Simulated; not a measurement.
# Data sheet: ZrAg (DFT)

ZrAg:
```
ZrAg
1.0
    3.47886     0.00000     0.00000
    0.00000     3.47886     0.00000
    0.00000     0.00000     6.61146
Zr Ag
2 2
Direct
  0.50000   0.00000   0.14439
  0.00000   0.50000   0.85561
  0.50000   0.00000   0.61261
  0.00000   0.50000   0.38739
```

Space group P4/nmm (No. 129); conventional cell a = b = 3.479 Å, c = 6.611 Å, α = β = γ = 90.00°.

Method: the unnamed program at the r²SCAN level (PAW). Geometry: relaxed at this level of theory. Other levels are named where they apply.

**Cell and energy**

| Quantity | Result |
|---|---|
| Volume per atom | 20.00 Å³ |
| Density | 8.26 g/cm³ |
| Formation energy from the elements (no fitted shifts) | -0.13 eV/atom |

**Electronic structure**

| Property | Result |
|---|---|
| Electronic character | metallic (no gap) |
| Density of states at the Fermi level | 0.57 states/eV per atom (mean over ±0.08 eV) |

Measured values beside these (the calculation is for a static lattice, so differences also hold thermal and zero-point effects unless the basis says static lattice):

| quantity | measured | r²SCAN | basis and source |
|---|---|---|---|
| ΔH_f (eV/atom) | -0.03 | -0.13 | room temperature; 298 K; as given in Amanda Wang, Ryan Kingsbury, Matthew McDermott et al., Scientific Reports (2021), doi:10.1038/s41598-021-94550-5 |

The workflow started from a Materials Project entry (that database holds measured and hypothetical structures alike); the Crystallography Open Database files this formula in space group No. 129, but the cells were not matched. Its standing as an ambient phase is unchecked. The r²SCAN relaxation kept the symmetry of its start; its stability against distortions is not shown here. No spin polarisation was allowed. Axis ratios of metals converge slowly with the k-mesh, so a and c are less sure than the volume. The references are the lowest solids computed at this level, not always the standard phases. Scalar-relativistic: spin–orbit coupling is off unless named, which matters more the heavier the elements.

Potentials: the later of the program's two PAW sets.
